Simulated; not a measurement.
## Enthalpy of formation of rutile PbO2: levels of theory against measurement

Reference value: -0.948 eV/atom (measured, 298 K, not corrected to a static lattice; as tabulated in Friedrich et al. (2018), arXiv:1811.08952).

What do LDA, PBE, rVV10, r²SCAN, PBE0 give, and how far is each from the reference?


```
level (code)     value (eV/atom)  difference (eV/atom)
---------------  ---------------  --------------------
LDA              -1.104                -0.156
PBE              -0.791                +0.157
rVV10            -0.966                -0.018
r²SCAN           -0.963                -0.015
PBE0             -0.768                +0.180
```

Nearest, and too close to rank with a margin of 0.030 eV/atom (twice that across the reference) picked here for doubts on the reference and the settings, and for temperature and zero-point motion: r²SCAN (-0.015 eV/atom), rVV10 (-0.018 eV/atom). PBE0 (+0.180 eV/atom), PBE (+0.157 eV/atom) and LDA (-0.156 eV/atom) lie farthest from it, too close to rank among themselves. Within 0.3 eV/atom: LDA, PBE, rVV10, r²SCAN, PBE0. Leaving out exact exchange is not enough by itself for a close value here: r²SCAN and rVV10 come close, LDA and PBE do not.

The reference has no zero-point or thermal correction, while the calculations are for a static lattice, so the differences are not the levels' errors alone.  Density-functional levels without +SOC have no spin–orbit coupling, which shifts binding energies of heavy elements. PBE0: hybrids on metals are sensitive to the k mesh and can open a false gap. Values are at the level's own equilibrium cell; PBE0 at the r²SCAN cell. The program's density-functional and Hartree–Fock values are scalar-relativistic unless marked +SOC, with PAW data made under PBE.

Differences are worked out from the printed values.

The program is a code for electronic structure.
